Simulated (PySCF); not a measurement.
# C3H6 (propene) at SVWN5/cc-pVDZ

What is the vertical singlet–triplet gap of C3H6 (propene) at SVWN5/cc-pVDZ? Input form: a Python script.

The calculation is run with PySCF 2.14.0.

1 further run of the same task is left out (set aside as unsound or not needed). Runs told in other sessions of the task aren't counted.

**The experiment to reproduce.**

From NIST CCCBDB, for the gas: dipole moment 0.36 D.

The runs below are set against these values where they give the same quantity.

## 1. The molecule

The species is C3H6 (9 atoms), meant as a singlet with charge 0. SMILES: `C=CC`. Geometry: relaxed at PBE0-D4/def2-TZVP.

Bond lengths: C1–C2 1.325 Å, C2–C3 1.490 Å, C1–H4 1.086 Å, C1–H5 1.084 Å, C2–H6 1.088 Å, C3–H7 1.095 Å, C3–H8 1.095 Å, C3–H9 1.092 Å. Some angles: C1–C2–C3 125.1°, C1–C2–H6 118.7°, C3–C2–H6 116.2°, C2–C1–H4 121.4°, C2–C1–H5 121.6°, C2–C3–H7 111.0°, C2–C3–H8 111.0°, C2–C3–H9 111.5°, H4–C1–H5 117.0°, H7–C3–H8 106.6°.

## 2. A single-point energy at SVWN5/cc-pVDZ

run.py reads:

```python
from pyscf import gto, dft

system = gto.Mole()
system.atom = '''
C     -2.134257     1.047097    -1.096419
C      0.297821     0.503234    -0.845463
C      1.407657    -1.027255     1.240416
H     -3.523961     0.383047     0.259648
H     -2.826085     2.172807    -2.661112
H      1.619495     1.212259    -2.253120
H      2.384078    -2.693427     0.499455
H      2.816448     0.063117     2.291860
H     -0.041385    -1.661258     2.564925
'''
system.unit = 'bohr'
system.verbose = 4
system.basis = 'cc-pvdz'
system.max_memory = 1860
system.build()

calc0 = dft.RKS(system)
calc0.xc = 'svwn'
calc0.grids.level = 5
calc0.conv_tol = 1e-10
calc0.kernel()
if not calc0.converged:
    calc0 = calc0.newton().run(calc0.mo_coeff, calc0.mo_occ)

energy = calc0.e_tot
print('E = %.10f Eh' % energy)
```

Command:

```sh
$ OMP_NUM_THREADS=1 python run.py
```

The log of the run:

```text
PySCF version 2.14.0

[INPUT] num. atoms = 9
[INPUT] num. electrons = 24
[INPUT] charge = 0
[INPUT] spin (= nelec alpha-beta = 2S) = 0
[INPUT] symmetry False subgroup None
[INPUT] Mole.unit = bohr
[INPUT] Symbol           X                Y                Z      unit          X                Y                Z       unit  Magmom
[INPUT]  1 C     -1.129400166646   0.554099870023  -0.580199948420 AA   -2.134257000000   1.047097000000  -1.096419000000 Bohr   0.0
[INPUT]  2 C      0.157600086133   0.266299964560  -0.447399752276 AA    0.297821000000   0.503234000000  -0.845463000000 Bohr   0.0
[INPUT]  3 C      0.744900005192  -0.543599935804   0.656399879261 AA    1.407657000000  -1.027255000000   1.240416000000 Bohr   0.0
[INPUT]  4 H     -1.864799853371   0.202699743111   0.137399804461 AA   -3.523961000000   0.383047000000   0.259648000000 Bohr   0.0
[INPUT]  5 H     -1.495499778123   1.149799948127  -1.408199826106 AA   -2.826085000000   2.172807000000  -2.661112000000 Bohr   0.0
[INPUT]  6 H      0.856999847199   0.641499836533  -1.192299757468 AA    1.619495000000   1.212259000000  -2.253120000000 Bohr   0.0
[INPUT]  7 H      1.261599746656  -1.425300187677   0.264300203880 AA    2.384078000000  -2.693427000000   0.499455000000 Bohr   0.0
[INPUT]  8 H      1.490400097341   0.033400078022   1.212800082619 AA    2.816448000000   0.063117000000   2.291860000000 Bohr   0.0
[INPUT]  9 H     -0.021899998874  -0.879099875059   1.357299857719 AA   -0.041385000000  -1.661258000000   2.564925000000 Bohr   0.0

nuclear repulsion = 70.9981244125895
number of shells = 33
number of NR pGTOs = 120
number of NR cGTOs = 72
basis = cc-pvdz
ecp = {}

******** <class 'pyscf.dft.rks.RKS'> ********
method = RKS
initial guess = minao
damping factor = 0
level_shift factor = 0
DIIS = <class 'pyscf.scf.diis.CDIIS'>
diis_start_cycle = 1
diis_space = 8
diis_damp = 0
SCF conv_tol = 1e-10
SCF conv_tol_grad = None
SCF max_cycles = 50
direct_scf = True
direct_scf_tol = 1e-13
XC library pyscf.dft.libxc version 7.0.0
    S. Lehtola, C. Steigemann, M. J.T. Oliveira, and M. A.L. Marques.,  SoftwareX 7, 1–5 (2018)
XC functionals = svwn
    P. A. M. Dirac.,  Math. Proc. Cambridge Philos. Soc. 26, 376 (1930)
    F. Bloch.,  Z. Phys. 57, 545 (1929)
    S. H. Vosko, L. Wilk, and M. Nusair.,  Can. J. Phys. 58, 1200 (1980)
radial grids:
    Treutler-Ahlrichs [JCP 102, 346 (1995); DOI:10.1063/1.469408] (M4) radial grids

becke partition: Becke, JCP 88, 2547 (1988); DOI:10.1063/1.454033
pruning grids: <function nwchem_prune>
grids dens level: 5
symmetrized grids: False
atomic radii adjust function: <function treutler_atomic_radii_adjust>
small_rho_cutoff = 0
Set gradient conv threshold to 1e-05
Initial guess from minao.
tot grids = 270176
init E= -116.798353576584
  HOMO = -0.316758857233133  LUMO = -0.0973148940216539  gap/eV = 5.97137
cycle= 1 E= -116.699254967268  delta_E= 0.0991  |g|= 0.479  |ddm|=  2.7
  HOMO = -0.135879381314072  LUMO = 0.0630236925790828  gap/eV = 5.41243
cycle= 2 E= -116.629030473655  delta_E= 0.0702  |g|= 0.694  |ddm|= 1.13
  HOMO = -0.22719081833461  LUMO = -0.0179088710039799  gap/eV = 5.69485
cycle= 3 E= -116.766459411032  delta_E= -0.137  |g|= 0.0216  |ddm|= 0.703
  HOMO = -0.227653372954511  LUMO = -0.0179421141382838  gap/eV = 5.70653
cycle= 4 E= -116.766576139573  delta_E= -0.000117  |g|= 0.00733  |ddm|= 0.0316
  HOMO = -0.227206175785563  LUMO = -0.017584473111858  gap/eV = 5.70410
cycle= 5 E= -116.766588901935  delta_E= -1.28e-05  |g|= 0.00264  |ddm|= 0.00912
  HOMO = -0.227467502947929  LUMO = -0.0178473984944416  gap/eV = 5.70405
cycle= 6 E= -116.76659060152  delta_E= -1.7e-06  |g|= 0.000784  |ddm|= 0.00277
  HOMO = -0.227469646069037  LUMO = -0.0178578465320904  gap/eV = 5.70383
cycle= 7 E= -116.766590707541  delta_E= -1.06e-07  |g|= 0.00053  |ddm|= 0.0011
  HOMO = -0.22746919173904  LUMO = -0.017851795182156  gap/eV = 5.70398
cycle= 8 E= -116.76659078389  delta_E= -7.63e-08  |g|= 7.93e-05  |ddm|= 0.000454
  HOMO = -0.227477086333925  LUMO = -0.017858499043331  gap/eV = 5.70401
cycle= 9 E= -116.766590785575  delta_E= -1.69e-09  |g|= 8.36e-06  |ddm|= 8.18e-05
  HOMO = -0.227478355962996  LUMO = -0.0178599155689625  gap/eV = 5.70401
cycle= 10 E= -116.766590785596  delta_E= -2.13e-11  |g|= 1.35e-06  |ddm|= 1.12e-05
  HOMO = -0.227478148521121  LUMO = -0.0178596819345871  gap/eV = 5.70401
Extra cycle  E= -116.766590785594  delta_E= 1.76e-12  |g|= 2.5e-06  |ddm|= 3.93e-06
converged SCF energy = -116.766590785594
E = -116.7665907856 Eh
```

Wall time 4.8 s (1 thread of Intel Xeon 6975P-C (Granite Rapids), shared host); peak memory 0.24 GiB.

## 3. The triplet

input.py reads:

```python
from pyscf import gto, dft

mol = gto.M(
    atom='''
C     -2.134257     1.047097    -1.096419
C      0.297821     0.503234    -0.845463
C      1.407657    -1.027255     1.240416
H     -3.523961     0.383047     0.259648
H     -2.826085     2.172807    -2.661112
H      1.619495     1.212259    -2.253120
H      2.384078    -2.693427     0.499455
H      2.816448     0.063117     2.291860
H     -0.041385    -1.661258     2.564925
''',
    max_memory=1860,
    verbose=4,
    spin=2,
    basis='cc-pvdz',
    unit='bohr',
)

mf = dft.UKS(mol)
mf.xc = 'svwn'
mf.grids.level = 5
mf.conv_tol = 1e-10
mf.kernel()
if not mf.converged:
    mf = mf.newton().run(mf.mo_coeff, mf.mo_occ)

e_tot = mf.e_tot
print(f'total energy: {e_tot:.8f} hartree')
```

Command:

```sh
$ OMP_NUM_THREADS=1 python input.py
```

The log of the run:

```text
PySCF version 2.14.0

[INPUT] num. atoms = 9
[INPUT] num. electrons = 24
[INPUT] charge = 0
[INPUT] spin (= nelec alpha-beta = 2S) = 2
[INPUT] symmetry False subgroup None
[INPUT] Mole.unit = bohr
[INPUT] Symbol           X                Y                Z      unit          X                Y                Z       unit  Magmom
[INPUT]  1 C     -1.129400166646   0.554099870023  -0.580199948420 AA   -2.134257000000   1.047097000000  -1.096419000000 Bohr   0.0
[INPUT]  2 C      0.157600086133   0.266299964560  -0.447399752276 AA    0.297821000000   0.503234000000  -0.845463000000 Bohr   0.0
[INPUT]  3 C      0.744900005192  -0.543599935804   0.656399879261 AA    1.407657000000  -1.027255000000   1.240416000000 Bohr   0.0
[INPUT]  4 H     -1.864799853371   0.202699743111   0.137399804461 AA   -3.523961000000   0.383047000000   0.259648000000 Bohr   0.0
[INPUT]  5 H     -1.495499778123   1.149799948127  -1.408199826106 AA   -2.826085000000   2.172807000000  -2.661112000000 Bohr   0.0
[INPUT]  6 H      0.856999847199   0.641499836533  -1.192299757468 AA    1.619495000000   1.212259000000  -2.253120000000 Bohr   0.0
[INPUT]  7 H      1.261599746656  -1.425300187677   0.264300203880 AA    2.384078000000  -2.693427000000   0.499455000000 Bohr   0.0
[INPUT]  8 H      1.490400097341   0.033400078022   1.212800082619 AA    2.816448000000   0.063117000000   2.291860000000 Bohr   0.0
[INPUT]  9 H     -0.021899998874  -0.879099875059   1.357299857719 AA   -0.041385000000  -1.661258000000   2.564925000000 Bohr   0.0

nuclear repulsion = 70.9981244125895
number of shells = 33
number of NR pGTOs = 120
number of NR cGTOs = 72
basis = cc-pvdz
ecp = {}

******** <class 'pyscf.dft.uks.UKS'> ********
method = UKS
initial guess = minao
damping factor = 0
level_shift factor = 0
DIIS = <class 'pyscf.scf.diis.CDIIS'>
diis_start_cycle = 1
diis_space = 8
diis_damp = 0
SCF conv_tol = 1e-10
SCF conv_tol_grad = None
SCF max_cycles = 50
direct_scf = True
direct_scf_tol = 1e-13
number electrons alpha = 13  beta = 11
XC library pyscf.dft.libxc version 7.0.0
    S. Lehtola, C. Steigemann, M. J.T. Oliveira, and M. A.L. Marques.,  SoftwareX 7, 1–5 (2018)
XC functionals = svwn
    P. A. M. Dirac.,  Math. Proc. Cambridge Philos. Soc. 26, 376 (1930)
    F. Bloch.,  Z. Phys. 57, 545 (1929)
    S. H. Vosko, L. Wilk, and M. Nusair.,  Can. J. Phys. 58, 1200 (1980)
radial grids:
    Treutler-Ahlrichs [JCP 102, 346 (1995); DOI:10.1063/1.469408] (M4) radial grids

becke partition: Becke, JCP 88, 2547 (1988); DOI:10.1063/1.454033
pruning grids: <function nwchem_prune>
grids dens level: 5
symmetrized grids: False
atomic radii adjust function: <function treutler_atomic_radii_adjust>
small_rho_cutoff = 0
Set gradient conv threshold to 1e-05
tot grids = 270176
init E= -116.798353576584
[... the frontier-level lines of each cycle are left out ...]


cycle= 1 E= -116.524630455324  delta_E= 0.274  |g|= 0.32  |ddm|=  2.1


cycle= 2 E= -116.4558890048  delta_E= 0.0687  |g|= 0.477  |ddm|= 0.915


cycle= 3 E= -116.587153871448  delta_E= -0.131  |g|= 0.0226  |ddm|= 0.603


cycle= 4 E= -116.587308359208  delta_E= -0.000154  |g|= 0.0165  |ddm|= 0.0364


cycle= 5 E= -116.587439776857  delta_E= -0.000131  |g|= 0.00465  |ddm|= 0.0188


cycle= 6 E= -116.587451054363  delta_E= -1.13e-05  |g|= 0.00135  |ddm|= 0.0055


cycle= 7 E= -116.58745198589  delta_E= -9.32e-07  |g|= 0.000398  |ddm|= 0.00156


cycle= 8 E= -116.5874520684  delta_E= -8.25e-08  |g|= 9.19e-05  |ddm|= 0.000446


cycle= 9 E= -116.587452073537  delta_E= -5.14e-09  |g|= 1.56e-05  |ddm|= 0.00013


cycle= 10 E= -116.58745207371  delta_E= -1.73e-10  |g|= 2.24e-06  |ddm|= 2.57e-05


cycle= 11 E= -116.587452073713  delta_E= -2.93e-12  |g|= 1.16e-06  |ddm|= 4.5e-06


Extra cycle  E= -116.587452073712  delta_E= 3.41e-13  |g|= 1.4e-06  |ddm|= 3.02e-06
converged SCF energy = -116.587452073712  <S^2> = 2.0038184  2S+1 = 3.0025445
total energy: -116.58745207 hartree
```

Wall time 7.8 s (1 thread of Intel Xeon 6975P-C (Granite Rapids), shared host); peak memory 0.24 GiB.

## 4. Results

At SVWN5/cc-pVDZ:

```
                                        quantity          value
                           singlet: total energy  -116.76659 Eh
                          singlet: dipole moment         0.47 D
                            singlet: HOMO energy       -6.19 eV
                            singlet: LUMO energy       -0.49 eV
                          singlet: HOMO–LUMO gap        5.70 eV
                           triplet: total energy  -116.58745 Eh
                          triplet: dipole moment         0.50 D
     triplet: HOMO energy (highest over α and β)       -1.41 eV
                                   triplet: ⟨S²⟩          2.004
vertical energy of the triplet above the singlet       4.875 eV
```

At this shape the triplet lies 4.87 eV (470 kJ/mol) above the singlet. Mulliken charges (singlet) run from -0.15 on C2 to +0.08 on H7. At SVWN5/cc-pVDZ: Experiment gives 0.36 D for the dipole moment (NIST CCCBDB), so the computed value is 0.11 D (30 %) too high. Mulliken charges (triplet) run from -0.18 on C2 to +0.09 on H7.
